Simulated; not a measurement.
**CHOSi (doublet): SPW92, PBE, r2SCAN, PBE0, B3LYP over vertical spin and charge gaps and displaced geometries, cc-pVDZ**

Aim: run CHOSi (doublet) with these functionals over vertical spin and charge gaps and displaced geometries, and hold them against the top wave-function level at the same points.

The runs use an electronic-structure code, Gaussian basis; cc-pVDZ, all electrons in the functionals.

The runs, in order: SPW92, PBE, r2SCAN, PBE0, B3LYP, at charge 0, doublet; charge 0, quartet; charge 1, singlet; charge 1, triplet; displaced geometry v1; displaced geometry v2 (not every functional at every point).

25 further runs of the same task are left out: 15 that didn't finish, 10 set aside as unsound or not needed. Runs told in other sessions of the task aren't counted.

### 1 The geometry

The geometry is a PBE0/def2-TZVP stationary point (not a proven minimum).

4 atoms, charge 0, spin multiplicity 2.

Atoms are counted from 1 here; the program's logs count them from 0.

Bond lengths: C1–Si2 1.734 Å, C1–H4 1.091 Å, Si2–O3 1.512 Å. Angles: Si2–C1–H4 122.7°, C1–Si2–O3 156.4°.

No dispersion term is added. B3LYP takes the VWN-RPA correlation.

The geometry shown and the zero of energy belong to the point charge 0, doublet. The yardstick, UCCSD(T), and other wave-function levels (R restricted, U unrestricted, valence and pair active spaces) come from earlier runs.

### 2 SPW92, charge 0, doublet

Input file in.yaml:

```yaml
crystal:
  periodic: [false, false, false]
  atoms:
    - {symbol: C, position_ang: [0.000000, -0.252496, 1.704393]}
    - {symbol: Si, position_ang: [0.000000, 0.153083, 0.018811]}
    - {symbol: O, position_ang: [0.000000, -0.110768, -1.469523]}
    - {symbol: H, position_ang: [0.000000, 0.501477, 2.492415]}
basis:
  gaussian: {orbitals: cc-pVDZ}
magnetization: {spin_polarized: true, initial_magnetization: 1}
hamiltonian: {xc: {name: SPW92}}
```

Run with:

```console
> dft run in.yaml --threads 1 --pin off --events-out ev --progress --plain --max-ram 2393MiB
```

Standard output, shortened:

```text
Functional definition: SPW92
  name "SPW92"
  cite "Dirac, Proc. Camb. Phil. Soc. 26, 376 (1930) doi:10.1017/S0305004100016108"
  cite "Slater, Phys. Rev. 81, 385 (1951) doi:10.1103/PhysRev.81.385"
  cite "Perdew & Wang, Phys. Rev. B 45, 13244 (1992) doi:10.1103/PhysRevB.45.13244"
[...]
611 factors; their error is unknown
[...]
mean field -10917.76701479 eV, -401.2205374651 hartree, gradient 4.6e-5 eV, S^2 0.757137; 5 other end points of the search recorded, 0 dependent functions left out
reference -10917.76703887 eV, -401.2205383502 hartree; 15, 14 occupied and 36, 37 virtual orbitals, 611 factors
Total energy: -10917.76703887 eV, -401.2205383502 hartree
```

It took 1.1 s on 1 thread of Intel Xeon Platinum 8375C at 2.90GHz, shared host.

From the report: ⟨S²⟩ of the determinant 0.757 (pure doublet: 0.75).

### 3 SPW92, charge 0, quartet

in.yaml: that of step 2 with these lines changed.

```diff
@@ -9,3 +9,3 @@
   gaussian: {orbitals: cc-pVDZ}
-magnetization: {spin_polarized: true, initial_magnetization: 1}
+magnetization: {spin_polarized: true, initial_magnetization: 3}
 hamiltonian: {xc: {name: SPW92}}
```

The command is unchanged.

Standard output, shortened:

```text
Functional definition: SPW92
  name "SPW92"
  cite "Dirac, Proc. Camb. Phil. Soc. 26, 376 (1930) doi:10.1017/S0305004100016108"
  cite "Slater, Phys. Rev. 81, 385 (1951) doi:10.1103/PhysRev.81.385"
  cite "Perdew & Wang, Phys. Rev. B 45, 13244 (1992) doi:10.1103/PhysRevB.45.13244"
[...]
611 factors; their error is unknown
[...]
mean field -10915.34990399 eV, -401.1317102816 hartree, gradient 2.4e-5 eV, S^2 3.756223; 1 other end points of the search recorded, 0 dependent functions left out
reference -10915.34992814 eV, -401.1317111692 hartree; 16, 13 occupied and 35, 38 virtual orbitals, 611 factors
Total energy: -10915.34992814 eV, -401.1317111692 hartree
```

Run time: 0.9 s. Hardware: 1 thread of Intel Xeon Platinum 8375C at 2.90GHz, shared host.

From the report: ⟨S²⟩ of the determinant 3.756 (pure quartet: 3.75).

From charge 0, doublet: +233.2 kJ/mol.

### 4 SPW92, charge 1, singlet

in.yaml: that of step 3 with these lines changed.

```diff
@@ -9,3 +9,4 @@
   gaussian: {orbitals: cc-pVDZ}
-magnetization: {spin_polarized: true, initial_magnetization: 3}
+total_charge: 1
+magnetization: {spin_polarized: true, initial_magnetization: 0}
 hamiltonian: {xc: {name: SPW92}}
```

Launched as before.

Standard output, shortened:

```text
Functional definition: SPW92
  name "SPW92"
  cite "Dirac, Proc. Camb. Phil. Soc. 26, 376 (1930) doi:10.1017/S0305004100016108"
  cite "Slater, Phys. Rev. 81, 385 (1951) doi:10.1103/PhysRev.81.385"
  cite "Perdew & Wang, Phys. Rev. B 45, 13244 (1992) doi:10.1103/PhysRevB.45.13244"
[...]
611 factors; their error is unknown
[...]
mean field -10907.53930121 eV, -400.8446759237 hartree, gradient 7.7e-6 eV, S^2 0.831752; 11 other end points of the search recorded, 0 dependent functions left out
reference -10907.53932543 eV, -400.8446768139 hartree; 14, 14 occupied and 37, 37 virtual orbitals, 611 factors
Total energy: -10907.53932543 eV, -400.8446768139 hartree
```

Wall time 4.7 s (1 thread of Intel Xeon Platinum 8375C at 2.90GHz, shared host).

From the report: ⟨S²⟩ of the determinant 0.832 (pure singlet: 0.00). The determinant of SPW92 (⟨S²⟩ 0.83) is far from a pure spin state, so its energy mixes those of several spin states; that is harmless only where they are near-degenerate.

From charge 0, doublet: +986.8 kJ/mol.

### 5 PBE, charge 0, doublet

in.yaml: that of step 4 with these lines changed.

```diff
@@ -9,4 +9,4 @@
   gaussian: {orbitals: cc-pVDZ}
-total_charge: 1
-magnetization: {spin_polarized: true, initial_magnetization: 0}
-hamiltonian: {xc: {name: SPW92}}
+magnetization: {spin_polarized: true, initial_magnetization: 1}
+hamiltonian: {xc: {name: PBE}}
+output: {orbitals: {seedname: orbitals}}
```

Launched as before.

Standard output, shortened:

```text
Functional definition: PBE
  name "PBE"
  cite "Perdew, Burke & Ernzerhof, Phys. Rev. Lett. 77, 3865 (1996) doi:10.1103/PhysRevLett.77.3865"
  parent pbe
[...]
611 factors; their error is unknown
[...]
mean field -10966.49011641 eV, -403.0110784242 hartree, gradient 1.5e-5 eV, S^2 0.757213; 4 other end points of the search recorded, 0 dependent functions left out
reference -10966.49014204 eV, -403.0110793660 hartree; 15, 14 occupied and 36, 37 virtual orbitals, 611 factors
Total energy: -10966.49014204 eV, -403.0110793660 hartree
```

It took 2.3 s on 1 thread of Intel Xeon Platinum 8375C at 2.90GHz, shared host.

From the report: ⟨S²⟩ of the determinant 0.757 (pure doublet: 0.75).

### 6 PBE, charge 0, quartet

in.yaml: that of step 5 with these lines changed.

```diff
@@ -9,3 +9,3 @@
   gaussian: {orbitals: cc-pVDZ}
-magnetization: {spin_polarized: true, initial_magnetization: 1}
+magnetization: {spin_polarized: true, initial_magnetization: 3}
 hamiltonian: {xc: {name: PBE}}
```

Same command.

Standard output, shortened:

```text
Functional definition: PBE
  name "PBE"
  cite "Perdew, Burke & Ernzerhof, Phys. Rev. Lett. 77, 3865 (1996) doi:10.1103/PhysRevLett.77.3865"
  parent pbe
[...]
611 factors; their error is unknown
[...]
mean field -10964.21546218 eV, -402.9274864228 hartree, gradient 1.8e-5 eV, S^2 3.757603; 0 other end points of the search recorded, 0 dependent functions left out
reference -10964.21548855 eV, -402.9274873921 hartree; 16, 13 occupied and 35, 38 virtual orbitals, 611 factors
Total energy: -10964.21548855 eV, -402.9274873921 hartree
```

Wall time 1.3 s (1 thread of Intel Xeon Platinum 8375C at 2.90GHz, shared host).

From the report: ⟨S²⟩ of the determinant 3.758 (pure quartet: 3.75).

From charge 0, doublet: +219.5 kJ/mol.

### 7 PBE, charge 1, singlet

in.yaml: that of step 6 with these lines changed.

```diff
@@ -9,3 +9,4 @@
   gaussian: {orbitals: cc-pVDZ}
-magnetization: {spin_polarized: true, initial_magnetization: 3}
+total_charge: 1
+magnetization: {spin_polarized: true, initial_magnetization: 0}
 hamiltonian: {xc: {name: PBE}}
```

Launched as before.

Standard output, shortened:

```text
Functional definition: PBE
  name "PBE"
  cite "Perdew, Burke & Ernzerhof, Phys. Rev. Lett. 77, 3865 (1996) doi:10.1103/PhysRevLett.77.3865"
  parent pbe
[...]
611 factors; their error is unknown
[...]
mean field -10956.52997095 eV, -402.6450498295 hartree, gradient 1.6e-5 eV, S^2 0.880868; 12 other end points of the search recorded, 0 dependent functions left out
reference -10956.52999696 eV, -402.6450507855 hartree; 14, 14 occupied and 37, 37 virtual orbitals, 611 factors
Total energy: -10956.52999696 eV, -402.6450507855 hartree
```

Run time: 11 s. Hardware: 1 thread of Intel Xeon Platinum 8375C at 2.90GHz, shared host.

From the report: ⟨S²⟩ of the determinant 0.881 (pure singlet: 0.00). The determinant of PBE (⟨S²⟩ 0.88) is far from a pure spin state, so its energy mixes those of several spin states; that is harmless only where they are near-degenerate.

From charge 0, doublet: +961.0 kJ/mol.

### 8 PBE, charge 1, triplet

in.yaml: that of step 7 with these lines changed.

```diff
@@ -10,3 +10,3 @@
 total_charge: 1
-magnetization: {spin_polarized: true, initial_magnetization: 0}
+magnetization: {spin_polarized: true, initial_magnetization: 2}
 hamiltonian: {xc: {name: PBE}}
```

The command is unchanged.

Standard output, shortened:

```text
Functional definition: PBE
  name "PBE"
  cite "Perdew, Burke & Ernzerhof, Phys. Rev. Lett. 77, 3865 (1996) doi:10.1103/PhysRevLett.77.3865"
  parent pbe
[...]
611 factors; their error is unknown
[...]
mean field -10956.82215054 eV, -402.6557872316 hartree, gradient 6.1e-6 eV, S^2 2.013444; 0 other end points of the search recorded, 0 dependent functions left out
reference -10956.82217696 eV, -402.6557882026 hartree; 15, 13 occupied and 36, 38 virtual orbitals, 611 factors
Total energy: -10956.82217696 eV, -402.6557882026 hartree
```

Wall time 1.2 s (1 thread of Intel Xeon Platinum 8375C at 2.90GHz, shared host).

From the report: ⟨S²⟩ of the determinant 2.013 (pure triplet: 2.00).

From charge 0, doublet: +932.8 kJ/mol.

### 9 PBE, displaced geometry v1

Input file in.yaml:

```yaml
crystal:
  periodic: [false, false, false]
  atoms:
    - {symbol: C, position_ang: [-0.011813, -0.256304, 1.725366]}
    - {symbol: Si, position_ang: [-0.012646, 0.133132, 0.028631]}
    - {symbol: O, position_ang: [0.035318, -0.071409, -1.502316]}
    - {symbol: H, position_ang: [-0.067459, 0.478022, 2.489424]}
basis:
  gaussian: {orbitals: cc-pVDZ}
magnetization: {spin_polarized: true, initial_magnetization: 1}
hamiltonian: {xc: {name: PBE}}
output: {orbitals: {seedname: orbitals}}
```

Launched as before.

Standard output, shortened:

```text
Functional definition: PBE
  name "PBE"
  cite "Perdew, Burke & Ernzerhof, Phys. Rev. Lett. 77, 3865 (1996) doi:10.1103/PhysRevLett.77.3865"
  parent pbe
[...]
611 factors; their error is unknown
[...]
mean field -10966.51737516 eV, -403.0120801647 hartree, gradient 1.6e-5 eV, S^2 0.756969; 3 other end points of the search recorded, 0 dependent functions left out
reference -10966.51740068 eV, -403.0120811023 hartree; 15, 14 occupied and 36, 37 virtual orbitals, 611 factors
Total energy: -10966.51740068 eV, -403.0120811023 hartree
```

Run time: 2.1 s. Hardware: 1 thread of Intel Xeon Platinum 8375C at 2.90GHz, shared host.

From the report: ⟨S²⟩ of the determinant 0.757 (pure doublet: 0.75).

From charge 0, doublet: -2.6 kJ/mol.

### 10 PBE, displaced geometry v2

Input file in.yaml:

```yaml
crystal:
  periodic: [false, false, false]
  atoms:
    - {symbol: C, position_ang: [0.105909, -0.248476, 1.697353]}
    - {symbol: Si, position_ang: [-0.058965, 0.165477, 0.023365]}
    - {symbol: O, position_ang: [0.017655, -0.130798, -1.473150]}
    - {symbol: H, position_ang: [0.100764, 0.426177, 2.507002]}
basis:
  gaussian: {orbitals: cc-pVDZ}
magnetization: {spin_polarized: true, initial_magnetization: 1}
hamiltonian: {xc: {name: PBE}}
output: {orbitals: {seedname: orbitals}}
```

Launched as before.

Standard output, shortened:

```text
Functional definition: PBE
  name "PBE"
  cite "Perdew, Burke & Ernzerhof, Phys. Rev. Lett. 77, 3865 (1996) doi:10.1103/PhysRevLett.77.3865"
  parent pbe
[...]
611 factors; their error is unknown
[...]
mean field -10966.46745744 eV, -403.0102457223 hartree, gradient 2.4e-5 eV, S^2 0.758743; 5 other end points of the search recorded, 0 dependent functions left out
reference -10966.46748323 eV, -403.0102466699 hartree; 15, 14 occupied and 36, 37 virtual orbitals, 611 factors
Total energy: -10966.46748323 eV, -403.0102466699 hartree
```

It took 1.7 s on 1 thread of Intel Xeon Platinum 8375C at 2.90GHz, shared host.

From the report: ⟨S²⟩ of the determinant 0.759 (pure doublet: 0.75).

From charge 0, doublet: +2.2 kJ/mol.

### 11 r2SCAN, charge 0, doublet

Input file in.yaml:

```yaml
crystal:
  periodic: [false, false, false]
  atoms:
    - {symbol: C, position_ang: [0.000000, -0.252496, 1.704393]}
    - {symbol: Si, position_ang: [0.000000, 0.153083, 0.018811]}
    - {symbol: O, position_ang: [0.000000, -0.110768, -1.469523]}
    - {symbol: H, position_ang: [0.000000, 0.501477, 2.492415]}
basis:
  gaussian: {orbitals: cc-pVDZ}
magnetization: {spin_polarized: true, initial_magnetization: 1}
hamiltonian: {xc: {name: r2SCAN}}
output: {forces: true}
```

Launched as before.

Standard output:

```text
Functional definition: r2SCAN
  name "r2SCAN"
  cite "Furness, Kaplan, Ning, Perdew & Sun, J. Phys. Chem. Lett. 11, 8208 (2020) doi:10.1021/acs.jpclett.0c02405"
  cite "Furness, Kaplan, Ning, Perdew & Sun, J. Phys. Chem. Lett. 11, 9248 (2020) doi:10.1021/acs.jpclett.0c03077"
  parent r2scan
  parameter k0 = 0.174
  parameter k1 = 0.065
  parameter a1 = 4.9479
  exchange = r2scan_x(k0 = k0, k1 = k1, a1 = a1)
  correlation = r2scan_c
611 factors; their error is unknown
mean field evaluation 1: about -10961.0992 eV, gradient 4.8e1 eV
mean field evaluation 2: about -10892.3652 eV, gradient 1.2e2 eV
mean field evaluation 4: about -10969.7255 eV, gradient 1.7e1 eV
mean field evaluation 8: about -10971.6629 eV, gradient 7.8e-2 eV
mean field evaluation 16: about -10971.6417 eV, gradient 2.3e-3 eV
mean field evaluation 32: about -10970.9256 eV, gradient 7.7e-1 eV
mean field -10971.64172107 eV, -403.2003964036 hartree, gradient 2.7e-5 eV, S^2 0.762913; 6 other end points of the search recorded, 0 dependent functions left out
the calculation of the forces begins
reference -10971.64172954 eV, -403.2003967147 hartree; 15, 14 occupied and 36, 37 virtual orbitals, 611 factors
Total energy: -10971.64172954 eV, -403.2003967147 hartree
Atom 0 at     0.000000    -0.252496     1.704393 Å, force     0.000000    -0.493149     0.212670 eV/Å
Atom 1 at     0.000000     0.153083     0.018811 Å, force    -0.000000     0.580063     1.670209 eV/Å
Atom 2 at     0.000000    -0.110768    -1.469523 Å, force    -0.000000    -0.409059    -2.150559 eV/Å
Atom 3 at     0.000000     0.501477     2.492415 Å, force    -0.000000     0.322145     0.267680 eV/Å
Dipole moment:    -0.000000     0.323048     0.403671 e Å
```

It took 5.5 s on 1 thread of Intel Xeon Platinum 8375C at 2.90GHz, shared host.

From the report: ⟨S²⟩ of the determinant 0.763 (pure doublet: 0.75).

### 12 r2SCAN, charge 0, quartet

in.yaml: that of step 11 with these lines changed.

```diff
@@ -9,3 +9,3 @@
   gaussian: {orbitals: cc-pVDZ}
-magnetization: {spin_polarized: true, initial_magnetization: 1}
+magnetization: {spin_polarized: true, initial_magnetization: 3}
 hamiltonian: {xc: {name: r2SCAN}}
```

Same command.

Standard output:

```text
Functional definition: r2SCAN
  name "r2SCAN"
  cite "Furness, Kaplan, Ning, Perdew & Sun, J. Phys. Chem. Lett. 11, 8208 (2020) doi:10.1021/acs.jpclett.0c02405"
  cite "Furness, Kaplan, Ning, Perdew & Sun, J. Phys. Chem. Lett. 11, 9248 (2020) doi:10.1021/acs.jpclett.0c03077"
  parent r2scan
  parameter k0 = 0.174
  parameter k1 = 0.065
  parameter a1 = 4.9479
  exchange = r2scan_x(k0 = k0, k1 = k1, a1 = a1)
  correlation = r2scan_c
611 factors; their error is unknown
mean field evaluation 1: about -10961.1877 eV, gradient 4.5e1 eV
mean field evaluation 2: about -10843.1203 eV, gradient 1.3e2 eV
mean field evaluation 4: about -10968.1499 eV, gradient 1.6e1 eV
mean field evaluation 8: about -10969.5992 eV, gradient 4.3e-2 eV
mean field evaluation 16: about -10969.5793 eV, gradient 4.6e-4 eV
mean field -10969.57929364 eV, -403.1246035934 hartree, gradient 8.5e-6 eV, S^2 3.764948; 0 other end points of the search recorded, 0 dependent functions left out
the calculation of the forces begins
reference -10969.57930233 eV, -403.1246039126 hartree; 16, 13 occupied and 35, 38 virtual orbitals, 611 factors
Total energy: -10969.57930233 eV, -403.1246039126 hartree
Atom 0 at     0.000000    -0.252496     1.704393 Å, force     0.000000    -1.463416     2.781243 eV/Å
Atom 1 at     0.000000     0.153083     0.018811 Å, force     0.000000     3.700240    -0.414433 eV/Å
Atom 2 at     0.000000    -0.110768    -1.469523 Å, force    -0.000000    -1.966267    -2.847062 eV/Å
Atom 3 at     0.000000     0.501477     2.492415 Å, force    -0.000000    -0.270557     0.480252 eV/Å
Dipole moment:     0.000000    -0.030420     0.809968 e Å
```

It took 2.8 s on 1 thread of Intel Xeon Platinum 8375C at 2.90GHz, shared host.

From the report: ⟨S²⟩ of the determinant 3.765 (pure quartet: 3.75).

From charge 0, doublet: +199.0 kJ/mol.

[end of part 1 of 3]
